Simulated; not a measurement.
# Al2H2 (singlet): one geometry, many settings at scale of all distances = 1.000

Aim: run Al2H2 (singlet) at one geometry under a spread of methods and options, and see what each costs and gives.

Computed with an electronic-structure code, Gaussian basis. Level: the settings change from run to run.

20 further runs of the same task are left out: 1 for a mislabelled method, 1 for a known fault of the program, 13 that didn't finish, 5 set aside as unsound or not needed.

## (1) The system

The geometry derives from a PBE0/def2-TZVP stationary point (not a proven minimum). All distances are scaled together.

4 atoms, charge 0, spin multiplicity 1.

Atoms are counted from 1 here; the program's logs count them from 0.

Bond lengths: Al1–Al2 2.634 Å, Al1–H3 1.617 Å, Al1–H4 1.823 Å, Al2–H4 1.894 Å. Angles: Al2–Al1–H3 148.7°, Al2–Al1–H4 46.0°, H3–Al1–H4 102.7°, Al1–Al2–H4 43.8°, Al1–H4–Al2 90.2°.

Coordinates:

```xyz
4

Al    0.0000    0.0925    1.2647
Al    0.0000   -0.0193   -1.3669
H     0.0000   -0.6882    2.6804
H     0.0000   -1.2711    0.0548
```

## (2) MP2 on RHF/6-31G

Input file in.yaml:

```yaml
crystal:
  periodic: [false, false, false]
  atoms:
    - {symbol: Al, position_ang: [0.000000, 0.092491, 1.264725]}
    - {symbol: Al, position_ang: [0.000000, -0.019298, -1.366900]}
    - {symbol: H, position_ang: [0.000000, -0.688202, 2.680370]}
    - {symbol: H, position_ang: [0.000000, -1.271083, 0.054761]}
basis:
  gaussian: {orbitals: 6-31G}
magnetization: {spin_polarized: false}
correlation: {method: mp2, electrons: all}
output: {forces: true}
```

On the command line:

```sh
$ dft run in.yaml --threads 1 --pin off --events-out ev --progress --plain --max-ram 2393MiB
```

The log of the run:

```text
Functional definition: HF
  name "HF"
  cite "Fock, Z. Phys. 61, 126 (1930) doi:10.1007/BF01340294"
  parent pbe
  exchange = exact_x
  correlation = 0
340 factors; integrals over basis functions are off by at most 1.5e-4 eV
mean field evaluation 1: about -13193.3803 eV, gradient 6.9e0 eV
mean field evaluation 2: about -13193.3828 eV, gradient 6.9e0 eV
mean field evaluation 4: about -13193.8423 eV, gradient 5.8e-1 eV
mean field evaluation 8: about -13193.8476 eV, gradient 6.9e-4 eV
mean field -13193.84760678 eV, -484.8649564381 hartree, gradient 3.1e-6 eV, S^2 0.000000; 0 other end points of the search recorded, 0 dependent functions left out; unrestricted orbitals would lower it
reference -13193.84760678 eV, -484.8649564381 hartree; 14, 14 occupied and 16, 16 virtual orbitals, 340 factors
second order -2.02582346 eV of doubles, -0.00000000 eV of singles
the calculation of the forces begins
mean field evaluation 16: about -13193.8453 eV, gradient 2.9e-2 eV
Total energy: -13195.87343024 eV, -484.9394040770 hartree
Atom 0 at     0.000000     0.092491     1.264725 Å, force     0.000000     0.191774     0.400245 eV/Å
Atom 1 at     0.000000    -0.019298    -1.366900 Å, force    -0.000000     0.143421    -0.767842 eV/Å
Atom 2 at     0.000000    -0.688202     2.680370 Å, force     0.000000    -0.095927     0.328854 eV/Å
Atom 3 at     0.000000    -1.271083     0.054761 Å, force     0.000000    -0.239267     0.038743 eV/Å
Dipole moment:    -0.000000     0.017134     0.006376 e Å
```

Wall time 0.36 s (1 thread of Arm Neoverse V1, shared host).

## (3) MP2 on RHF/STO-3G

Edit in.yaml of step 2 so:

```diff
@@ -8,5 +8,5 @@
 basis:
-  gaussian: {orbitals: 6-31G}
+  gaussian: {orbitals: STO-3G}
 magnetization: {spin_polarized: false}
-correlation: {method: mp2, electrons: all}
+correlation: {method: mp2, electrons: valence}
 output: {forces: true}
```

Launched as before.

The log of the run (excerpt; [...] marks lines left out):

```text
Functional definition: HF
  name "HF"
  cite "Fock, Z. Phys. 61, 126 (1930) doi:10.1007/BF01340294"
  parent pbe
[...]
210 factors; integrals over basis functions are off by at most 1.1e-4 eV
[...]
mean field -13034.48923766 eV, -479.0086443897 hartree, gradient 9.6e-7 eV, S^2 0.000000; 3 other end points of the search recorded, 0 dependent functions left out
10 core orbitals not correlated: weight in the atoms' cores, before any rotation towards them, 0.999 or more for the frozen orbitals, at most 0.000 for the correlated occupied ones
reference -13034.48923766 eV, -479.0086443897 hartree; 4, 4 occupied and 6, 6 virtual orbitals, 210 factors
second order -1.63037620 eV of doubles, -0.00000000 eV of singles
[...]
Total energy: -13036.11961386 eV, -479.0685596101 hartree
Atom 0 at     0.000000     0.092491     1.264725 Å, force    -0.000000    -0.302908    -0.620729 eV/Å
Atom 1 at     0.000000    -0.019298    -1.366900 Å, force    -0.000000    -0.444314     2.430666 eV/Å
Atom 2 at     0.000000    -0.688202     2.680370 Å, force     0.000000     0.427719    -1.386445 eV/Å
Atom 3 at     0.000000    -1.271083     0.054761 Å, force    -0.000000     0.319503    -0.423492 eV/Å
Dipole moment:     0.000000     0.266517    -0.531024 e Å
```

Run time: 0.18 s. Hardware: 1 thread of Arm Neoverse V1, shared host.

## (4) BCCD(T) on UHF/6-31G

Edit in.yaml of step 3 so:

```diff
@@ -8,5 +8,4 @@
 basis:
-  gaussian: {orbitals: STO-3G}
-magnetization: {spin_polarized: false}
-correlation: {method: mp2, electrons: valence}
-output: {forces: true}
+  gaussian: {orbitals: 6-31G}
+magnetization: {spin_polarized: true, initial_magnetization: 0}
+correlation: {method: bccd_t, electrons: outside_noble_gas}
```

The command is unchanged.

The log of the run (excerpt; [...] marks lines left out):

```text
Functional definition: HF
  name "HF"
  cite "Fock, Z. Phys. 61, 126 (1930) doi:10.1007/BF01340294"
  parent pbe
[...]
340 factors; integrals over basis functions are off by at most 1.5e-4 eV
[...]
mean field -13193.87666647 eV, -484.8660243619 hartree, gradient 2.3e-6 eV, S^2 0.308563; 12 other end points of the search recorded, 0 dependent functions left out
determinant -13193.87666647 eV, -484.8660243619 hartree, with singles and doubles -13196.47445293 eV, -484.9614912535 hartree
determinant -13192.77687405 eV, -484.8256077360 hartree, with singles and doubles -13195.35929349 eV, -484.9205099001 hartree
determinant -13191.33123606 eV, -484.7724815198 hartree, with singles and doubles -13194.18351231 eV, -484.8773007386 hartree
determinant -13190.66653260 eV, -484.7480541183 hartree, with singles and doubles -13193.57915199 eV, -484.8550909065 hartree
10 core orbitals not correlated: weight in the atoms' cores, before any rotation towards them, 1.000 or more for the frozen orbitals, at most 0.000 for the correlated occupied ones
reference -13193.87666647 eV, -484.8660243619 hartree; 4, 4 occupied and 16, 16 virtual orbitals, 340 factors
second order -1.71500750 eV of doubles, -0.00000000 eV of singles
cycle   1  -2.64186107 eV  change   -4.4e-2 eV  update   2.3e-2
[...]
cycle  14  -2.61756074 eV  change    1.9e-6 eV  update   8.4e-6
perturbative correction -0.06683489 eV, -0.0024561368 hartree
Total energy: -13196.56106210 eV, -484.9646740818 hartree
```

It took 1.4 s on 1 thread of Arm Neoverse V1, shared host.

From the report: ⟨S²⟩ of the determinant 0.309 (pure singlet: 0.00); correlation -2.6844 eV; largest double amplitude 0.11.

## (5) CCSD(T) on UHF/def2-SVP

Edit in.yaml of step 4 so:

```diff
@@ -8,4 +8,4 @@
 basis:
-  gaussian: {orbitals: 6-31G}
+  gaussian: {orbitals: def2-SVP}
 magnetization: {spin_polarized: true, initial_magnetization: 0}
-correlation: {method: bccd_t, electrons: outside_noble_gas}
+correlation: {method: ccsd_t, electrons: outside_noble_gas, diis_vectors: 4}
```

The command is unchanged.

The log of the run (excerpt; [...] marks lines left out):

```text
Functional definition: HF
  name "HF"
  cite "Fock, Z. Phys. 61, 126 (1930) doi:10.1007/BF01340294"
  parent pbe
[...]
423 factors; integrals over basis functions are off by at most 1.4e-3 eV
[...]
mean field -13191.15094765 eV, -484.7658560428 hartree, gradient 1.3e-6 eV, S^2 0.459839; 12 other end points of the search recorded, 0 dependent functions left out
determinant -13191.15094765 eV, -484.7658560428 hartree, with singles and doubles -13195.12122500 eV, -484.9117610444 hartree
determinant -13190.14896508 eV, -484.7290338626 hartree, with singles and doubles -13193.90476370 eV, -484.8670569163 hartree
determinant -13188.63064554 eV, -484.6732366488 hartree, with singles and doubles -13192.62230898 eV, -484.8199275746 hartree
determinant -13187.95378675 eV, -484.6483625470 hartree, with singles and doubles -13192.17547195 eV, -484.8035066164 hartree
determinant -13191.08615420 eV, -484.7634749276 hartree, with singles and doubles -13195.15829082 eV, -484.9131231879 hartree
determinant -13191.15094765 eV, -484.7658560428 hartree, with singles and doubles -13195.14699324 eV, -484.9127080097 hartree
determinant -13191.08615420 eV, -484.7634749276 hartree, with singles and doubles -13195.15808807 eV, -484.9131157373 hartree
10 core orbitals not correlated: weight in the atoms' cores, before any rotation towards them, 1.000 or more for the frozen orbitals, at most 0.000 for the correlated occupied ones
reference -13191.08615420 eV, -484.7634749276 hartree; 4, 4 occupied and 32, 32 virtual orbitals, 423 factors
second order -3.09522091 eV of doubles, -0.00000000 eV of singles
cycle   1  -4.07193036 eV  change    3.5e-6 eV  update   3.9e-6
perturbative correction -0.12840645 eV, -0.0047188501 hartree
Total energy: -13195.28649101 eV, -484.9178344582 hartree
```

Wall time 3.7 s (1 thread of Arm Neoverse V1, shared host).

From the report: ⟨S²⟩ of the determinant 0.000 (pure singlet: 0.00); correlation -4.2003 eV; T1 0.018; largest double amplitude 0.11.

## (6) CASSCF(4,2)/def2-mTZVP

Edit in.yaml of step 5 so:

```diff
@@ -8,4 +8,3 @@
 basis:
-  gaussian: {orbitals: def2-SVP}
-magnetization: {spin_polarized: true, initial_magnetization: 0}
-correlation: {method: ccsd_t, electrons: outside_noble_gas, diis_vectors: 4}
+  gaussian: {orbitals: def2-mTZVP}
+correlation: {active_space: {window: {electrons: 4, orbitals: 2}}}
```

Same command.

The log of the run:

```text
Functional definition: HF
  name "HF"
  cite "Fock, Z. Phys. 61, 126 (1930) doi:10.1007/BF01340294"
  parent pbe
  exchange = exact_x
  correlation = 0
458 factors; integrals over basis functions are off by at most 5.2e-4 eV
mean field evaluation 1: about -13194.7412 eV, gradient 8.7e0 eV
mean field evaluation 2: about -13194.7422 eV, gradient 8.7e0 eV
mean field evaluation 4: about -13195.3757 eV, gradient 8.5e-1 eV
mean field evaluation 8: about -13195.3846 eV, gradient 1.4e-3 eV
mean field -13195.38455226 eV, -484.9214381426 hartree, gradient 5.8e-6 eV, S^2 0.000000; 0 other end points of the search recorded, 0 dependent functions left out
reference -13195.38455226 eV, -484.9214381426 hartree; 14, 14 occupied and 36, 36 virtual orbitals, 458 factors
state -13195.38455226 eV, -484.9214381426 hartree
Total energy: -13195.38455226 eV, -484.9214381426 hartree
```

Run time: 0.96 s. Hardware: 1 thread of Arm Neoverse V1, shared host.

From the report: 1 determinant; active occupations 2.00, 2.00. With so small a space the active step adds no correlation: the energy is the mean field's.

## (7) CCSDT/def2-mTZVP

Edit in.yaml of step 6 so:

```diff
@@ -9,2 +9,5 @@
   gaussian: {orbitals: def2-mTZVP}
-correlation: {active_space: {window: {electrons: 4, orbitals: 2}}}
+magnetization: {spin_polarized: true, initial_magnetization: 0}
+hamiltonian: {xc: {name: PBE0}}
+correlation: {method: ccsdt, electrons: outside_noble_gas}
+scf: {lower_state_search: full}
```

Launched as before.

The log of the run (excerpt; [...] marks lines left out):

```text
Functional definition: PBE0
  name "PBE0"
  cite "Adamo & Barone, J. Chem. Phys. 110, 6158 (1999) doi:10.1063/1.478522"
  cite "Perdew, Burke & Ernzerhof, Phys. Rev. Lett. 77, 3865 (1996) doi:10.1103/PhysRevLett.77.3865"
  parent pbe
[...]
809 factors; integrals over basis functions are off by at most 2.1e-7 eV
[...]
mean field -13217.99361787 eV, -485.7523059788 hartree, gradient 1.9e-6 eV, S^2 0.000000; 6 other end points of the search recorded, 0 dependent functions left out
10 core orbitals not correlated: weight in the atoms' cores, before any rotation towards them, 1.000 or more for the frozen orbitals, at most 0.000 for the correlated occupied ones
reference -13195.10300832 eV, -484.9110915936 hartree; 4, 4 occupied and 36, 36 virtual orbitals, 809 factors
second order -2.65285943 eV of doubles, -0.14011147 eV of singles
cycle   1  -3.25148045 eV  change   -4.6e-1 eV  update   8.4e-2
[...]
cycle  18  -3.66972123 eV  change    4.4e-7 eV  update   4.3e-7
Total energy: -13198.77272955 eV, -485.0459513614 hartree
```

It took 12 s on 1 thread of Arm Neoverse V1, shared host.

From the report: ⟨S²⟩ of the determinant 0.000 (pure singlet: 0.00); correlation -3.6697 eV; T1 0.011; largest double amplitude 0.12. The orbitals are Kohn-Sham ones, so correlation energy and T1 don't compare with those on Hartree-Fock orbitals.

## (8) CCSDT on UHF/6-31G

Edit in.yaml of step 7 so:

```diff
@@ -8,6 +8,4 @@
 basis:
-  gaussian: {orbitals: def2-mTZVP}
+  gaussian: {orbitals: 6-31G}
 magnetization: {spin_polarized: true, initial_magnetization: 0}
-hamiltonian: {xc: {name: PBE0}}
 correlation: {method: ccsdt, electrons: outside_noble_gas}
-scf: {lower_state_search: full}
```

The command is unchanged.

The log of the run (excerpt; [...] marks lines left out):

```text
Functional definition: HF
  name "HF"
  cite "Fock, Z. Phys. 61, 126 (1930) doi:10.1007/BF01340294"
  parent pbe
[...]
618 factors; integrals over basis functions are off by at most 1.7e-7 eV
[...]
mean field -13193.87676057 eV, -484.8660278202 hartree, gradient 2.5e-6 eV, S^2 0.308617; 12 other end points of the search recorded, 0 dependent functions left out
determinant -13193.87676057 eV, -484.8660278202 hartree, with singles and doubles -13196.47454680 eV, -484.9614947032 hartree
determinant -13192.77698922 eV, -484.8256119686 hartree, with singles and doubles -13195.35941394 eV, -484.9205143266 hartree
determinant -13191.33134076 eV, -484.7724853674 hartree, with singles and doubles -13194.18364575 eV, -484.8773056423 hartree
determinant -13190.66661999 eV, -484.7480573297 hartree, with singles and doubles -13193.57925056 eV, -484.8550945287 hartree
determinant -13193.84768967 eV, -484.8649594843 hartree, with singles and doubles -13196.49699836 eV, -484.9623197827 hartree
determinant -13193.87676057 eV, -484.8660278202 hartree, with singles and doubles -13196.49255791 eV, -484.9621565991 hartree
determinant -13193.84768967 eV, -484.8649594843 hartree, with singles and doubles -13196.49662899 eV, -484.9623062086 hartree
[...]
10 core orbitals not correlated: weight in the atoms' cores, before any rotation towards them, 1.000 or more for the frozen orbitals, at most 0.000 for the correlated occupied ones
reference -13193.84768967 eV, -484.8649594843 hartree; 4, 4 occupied and 16, 16 virtual orbitals, 618 factors
second order -1.83729058 eV of doubles, -0.00000000 eV of singles
cycle   1  -2.33962886 eV  change   -5.0e-1 eV  update   8.8e-2
[...]
cycle  16  -2.73635278 eV  change    9.0e-7 eV  update   6.6e-7
Total energy: -13196.58404246 eV, -484.9655185944 hartree
```

Run time: 2.8 s. Hardware: 1 thread of Arm Neoverse V1, shared host.

From the report: ⟨S²⟩ of the determinant 0.000 (pure singlet: 0.00); correlation -2.7364 eV; T1 0.020; largest double amplitude 0.11.

## (9) MRCISD+Q(relaxed)(6,7)/6-31G

Edit in.yaml of step 8 so:

```diff
@@ -9,3 +9,2 @@
   gaussian: {orbitals: 6-31G}
-magnetization: {spin_polarized: true, initial_magnetization: 0}
-correlation: {method: ccsdt, electrons: outside_noble_gas}
+correlation: {method: fic_mrcisd_q_relaxed, electrons: outside_noble_gas, active_space: {window: {electrons: 6, orbitals: 7}}}
```

The command is unchanged.

The log of the run (excerpt; [...] marks lines left out):

```text
Functional definition: HF
  name "HF"
  cite "Fock, Z. Phys. 61, 126 (1930) doi:10.1007/BF01340294"
  parent pbe
[...]
340 factors; integrals over basis functions are off by at most 1.5e-4 eV
[...]
mean field -13193.84760678 eV, -484.8649564381 hartree, gradient 3.1e-6 eV, S^2 0.000000; 0 other end points of the search recorded, 0 dependent functions left out; unrestricted orbitals would lower it
reference -13193.84760678 eV, -484.8649564381 hartree; 14, 14 occupied and 16, 16 virtual orbitals, 340 factors
state -13195.27063405 eV, -484.9172517255 hartree
contracted CI cycle   1: correlation 0.00000000 eV, 0.0000000000 hartree, residual 5.61e0 eV
contracted CI cycle   2: correlation -1.06174457 eV, -0.0390183934 hartree, residual 2.15e0 eV
contracted CI cycle   3: correlation -1.19641978 eV, -0.0439676159 hartree, residual 1.09e0 eV
[...]
contracted CI cycle   5: correlation -1.35026651 eV, -0.0496213789 hartree, residual 1.42e-1 eV
contracted CI cycle   6: correlation -1.35085482 eV, -0.0496429989 hartree, residual 6.51e-2 eV
contracted CI cycle   7: correlation -1.35097295 eV, -0.0496473400 hartree, residual 2.87e-2 eV
contracted CI cycle   8: correlation -1.35099747 eV, -0.0496482415 hartree, residual 1.36e-2 eV
contracted CI cycle   9: correlation -1.35100301 eV, -0.0496484449 hartree, residual 6.48e-3 eV
contracted CI cycle  10: correlation -1.35100435 eV, -0.0496484940 hartree, residual 3.15e-3 eV
contracted CI cycle  11: correlation -1.35100468 eV, -0.0496485061 hartree, residual 1.56e-3 eV
contracted CI cycle  12: correlation -1.35100476 eV, -0.0496485091 hartree, residual 7.37e-4 eV
state -13195.17531582 eV, -484.9137488454 hartree; corrected -13196.59881059 eV, -484.9660613133 hartree
state -13195.27063405 eV, -484.9172517255 hartree; corrected -13196.60082513 eV, -484.9661353463 hartree
Total energy: -13196.60082513 eV, -484.9661353463 hartree
```

It took 6.5 s on 1 thread of Arm Neoverse V1, shared host.

From the report: 625 determinants; active occupations 1.98, 1.97, 1.91, 0.06, 0.04, 0.03, 0.02.

## (10) All runs side by side

Where basis and cores are those of an earlier FCI/6-31G run (-13196.5910 eV), and the state is the same kind, the miss against it is given.

```csv
level,correlated,functions,energy (eV),from FCI (meV),time
MP2 on RHF/6-31G,all,30,-13195.8734,,0.36 s
MP2 on RHF/STO-3G,valence,20,-13036.1196,,0.18 s
BCCD(T) on UHF/6-31G,outside noble gas,30,-13196.5611,29.9,1.4 s
CCSD(T) on UHF/def2-SVP,outside noble gas,46,-13195.2865,,3.7 s
"CASSCF(4,2)/def2-mTZVP",,50,-13195.3846,,0.96 s
CCSDT/def2-mTZVP (on PBE0 orbitals),outside noble gas,50,-13198.7727,,12 s
CCSDT on UHF/6-31G,outside noble gas,30,-13196.5840,6.9,2.8 s
"MRCISD+Q(relaxed)(6,7)/6-31G",outside noble gas,30,-13196.6008,-9.9,6.5 s
```

## (11) Summary of results

| quantity | value |
| --- | --- |
| runs | 8 |
| quickest | MP2 on RHF/STO-3G, 0.18 s |
| slowest | CCSDT/def2-mTZVP (on PBE0 orbitals), 12 s |

In words: Total energies in different bases, with other cores or another treatment of relativity can't be set against each other. CCSDT/def2-mTZVP (on PBE0 orbitals) took 64 times as long as MP2 on RHF/STO-3G; the jobs differ in more than the method. Among the correlated runs with a miss given, it spans -10 to +30 meV.
